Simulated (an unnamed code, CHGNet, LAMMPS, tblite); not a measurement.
# How well does each level of theory give the equilibrium lattice constant a of zinc-blende ZnTe?

Reference value: 6.104 Å (measured, room temperature, no zero-point or thermal correction, our sources range from 6.089 to 6.104; as tabulated in Albrecht et al. (1997), arXiv:cond-mat/9706128).

### Question
What do BOP CdZnTe_v2.bop.table, GFN1-xTB, CHGNet 0.3.0, LDA, PBE, PBEsol-D3(BJ), r²SCAN+rVV10 give, and how far is each from the reference?

### Answer

| level (code) | value (Å) | difference (%) |
|---|---|---|
| BOP CdZnTe_v2.bop.table (LAMMPS) | 6.029 | -1.23 |
| GFN1-xTB (tblite) | 6.230 | +2.06 |
| CHGNet 0.3.0 | 6.192 | +1.44 |
| LDA (unnamed code) | 5.995 | -1.79 |
| PBE (unnamed code) | 6.179 | +1.23 |
| PBEsol-D3(BJ) (unnamed code) | 5.992 | -1.83 |
| r²SCAN+rVV10 (unnamed code) | 6.081 | -0.38 |

Leaving aside BOP CdZnTe_v2.bop.table (doubt noted below): The reference is not for a static lattice or low temperature, so close values are not ranked against it. Off by more than 1.25 %, or 1.75 % on the side where a correction would as a rule narrow the miss (bounds picked here): GFN1-xTB (+2.06 %), PBEsol-D3(BJ) (-1.83 %), LDA (-1.79 %), CHGNet 0.3.0 (+1.44 %).

The reference isn't brought to a static lattice, while the calculations are for one, so the differences are not the levels' errors alone. A static lattice is as a rule a little smaller than the measured one.  BOP CdZnTe_v2.bop.table: the potential file covers more elements than this solid holds. GFN1-xTB: the method was fitted mainly to molecules. GFN1-xTB: the run uses a supercell at the zone centre in place of a k mesh. Cutoffs differ between the levels. The unnamed code's density-functional and Hartree–Fock values are scalar-relativistic unless marked +SOC, with PAW data made under PBE.

Empirical potentials (BOP CdZnTe_v2.bop.table) are fitted to chosen data: where that held the value shown, agreement is built in, and what lay outside the fit can be far off. Machine-learned potentials (CHGNet 0.3.0) are trained on DFT data: a solid inside that data is no test of them.

Differences are worked out from the printed values.

The unnamed code is a program for electronic structure.
